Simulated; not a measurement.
**AlP+ (doublet): trial inputs and their diagnosis**

3 inputs are run for AlP+ (doublet) as typed; the log has to tell whether the result can be used and what must change.

Method: the settings change from run to run; program: unnamed code, Gaussian basis.

11 further runs of the same task are left out: 5 for a known fault of the program, 2 that didn't finish, 4 set aside as unsound or not needed. Runs told in other sessions of the task aren't counted.

### Step 1. The system

The geometry is a PBE0/def2-TZVP stationary point (not a proven minimum).

2 atoms, charge 1, spin multiplicity 2.

Atoms are counted from 1 here; the program's logs count them from 0.

Bond lengths: Al1–P2 2.381 Å.

Coordinates:

```xyz
2
charge 1, multiplicity 2
Al    0.0000    0.0000    0.0000
P     0.0000    0.0000    2.3806
```

### Step 2. Try 1

in.yaml

```yaml
crystal:
  periodic: [false, false, false]
  atoms:
    - {symbol: Al, position_ang: [0.000000, 0.000000, 0.000000]}
    - {symbol: P, position_ang: [0.000000, 0.000000, 2.380600]}
basis:
  gaussian: {orbitals: cc-pVTZ}
total_charge: 1
magnetization: {spin_polarized: false, initial_magnetization: 1}
correlation: {method: fic_mrcisd_q, electrons: outside_noble_gas, active_space: {window: {electrons: 3, orbitals: 3}, places: [1, 2]}}
scf: {lower_state_search: full}
```

Command:

```bash
$ dft run in.yaml --threads 1 --pin off --events-out ev --progress --plain --max-ram 2393MiB
```

What it wrote:

```text
Error: invalid value for `correlation.active_space`: name one of window, places and ras
```

It took 0.03 s on 1 thread of Arm Neoverse V1, shared host.

**Diagnosis.** The run was refused. The active space is defined twice. Fix: keep one definition.

### Step 3. Try 2

in.yaml

```yaml
crystal:
  periodic: [false, false, false]
  atoms:
    - {symbol: Al, position_ang: [0.000000, 0.000000, 0.000000]}
    - {symbol: P, position_ang: [0.000000, 0.000000, 2.380600]}
basis:
  gaussian: {orbitals: cc-pVTZ, fitting: {mean_field: def2-universal-jkfit}}
total_charge: 1
magnetization: {spin_polarized: false, initial_magnetization: 1}
correlation: {method: fic_mrcisd_q, electrons: outside_noble_gas, active_space: {window: {electrons: 3, orbitals: 3}, states: [{multiplicity: 2, irrep: E1u, weights: [1]}]}}
accuracy: high
```

The command is unchanged.

What it wrote:

```text
Functional definition: HF
  name "HF"
  cite "Fock, Z. Phys. 61, 126 (1930) doi:10.1007/BF01340294"
  parent pbe
  exchange = exact_x
  correlation = 0
256 factors; integrals over basis functions are off by at most 2.5e-1 eV
mean field evaluation 1: about -15842.6674 eV, gradient 2.1e1 eV
mean field evaluation 2: about -15840.9904 eV, gradient 2.5e1 eV
mean field evaluation 4: about -15845.4379 eV, gradient 1.5e0 eV
mean field evaluation 8: about -15845.4817 eV, gradient 3.4e-2 eV
mean field evaluation 16: about -15845.2758 eV, gradient 1.0e-5 eV
mean field evaluation 32: about -15845.2758 eV, gradient 3.5e-8 eV
mean field evaluation 64: about -15845.4526 eV, gradient 1.6e0 eV
mean field evaluation 96: about -15845.2752 eV, gradient 1.6e-1 eV
mean field -15845.48173315 eV, -582.3107132401 hartree, gradient 8.6e-8 eV, S^2 0.750000; 15 other end points of the search recorded, 0 dependent functions left out
reference -15845.48173315 eV, -582.3107132401 hartree; 14, 13 occupied and 54, 55 virtual orbitals, 256 factors
Error: the irrep E1u is not accepted for these orbitals, which take A1, B1, B2, A2, or 1 to 4
```

Wall time 2.6 s (1 thread of Arm Neoverse V1, shared host).

What is wrong: The run stopped with an error. The symmetry label isn't among those of the (sub)group in which the program labels its orbitals. To mend it, name an irrep that the log lists.

### Step 4. Try 3

in.yaml

```yaml
crystal:
  periodic: [false, false, false]
  atoms:
    - {symbol: Al, position_ang: [0.000000, 0.300000, 2.430600]}
    - {symbol: P, position_ang: [0.000000, 0.000000, 2.380600]}
basis:
  gaussian: {orbitals: def2-SVP}
total_charge: 1
magnetization: {spin_polarized: true, initial_magnetization: 1}
correlation: {method: bccd, electrons: all}
accuracy: high
scf: {lower_state_search: off}
```

Same command.

What it wrote, shortened:

```text
Functional definition: HF
  name "HF"
  cite "Fock, Z. Phys. 61, 126 (1930) doi:10.1007/BF01340294"
  parent pbe
[...]
487 factors; integrals over basis functions are off by at most 3.1e-9 eV
[...]
mean field -13841.38854555 eV, -508.6616470189 hartree, gradient 1.4e-8 eV, S^2 0.755266; 0 other end points of the search recorded, 0 dependent functions left out
reference -13841.38854555 eV, -508.6616470189 hartree; 14, 13 occupied and 22, 23 virtual orbitals, 487 factors
second order -3.41993361 eV of doubles, -0.00000000 eV of singles
cycle   1  -3.71356376 eV  change   -2.9e-1 eV  update   3.7e-2
[...]
cycle  17  -3.79098246 eV  change    3.3e-9 eV  update   1.9e-9
Total energy: -13845.17952802 eV, -508.8009630548 hartree
Checks for a lower state left out: stability, starts, cluster_reference, orbital_swaps, neighbouring_geometries, increment
```

It took 2 s on 1 thread of Arm Neoverse V1, shared host.

Diagnosis: The run converged, which proves nothing about the input. One atom lies on top of another. The shortest distance is 0.30 Å, against 2.38 Å in the geometry of step 1. Its energy belongs to another geometry. Fix: restore its position.

### Step 5. How the runs ended

| try | level | ended | cause | time |
| --- | --- | --- | --- | --- |
| 1 | MRCISD+Q(3,3)/cc-pVTZ | refused | the active space is defined twice | 0.03 s |
| 2 | MRCISD+Q(3,3)/cc-pVTZ | stopped by an error | the symmetry label isn't among those of the (sub)group in which the program labels its orbitals | 2.6 s |
| 3 | BCCD on UHF/def2-SVP | converged | one atom lies on top of another | 2 s |

1 refused, 1 stopped by an error, 1 converged. The input that converges on a wrong geometry or spin is the dangerous one: no error points at it, so geometry and ⟨S²⟩ have to be checked.
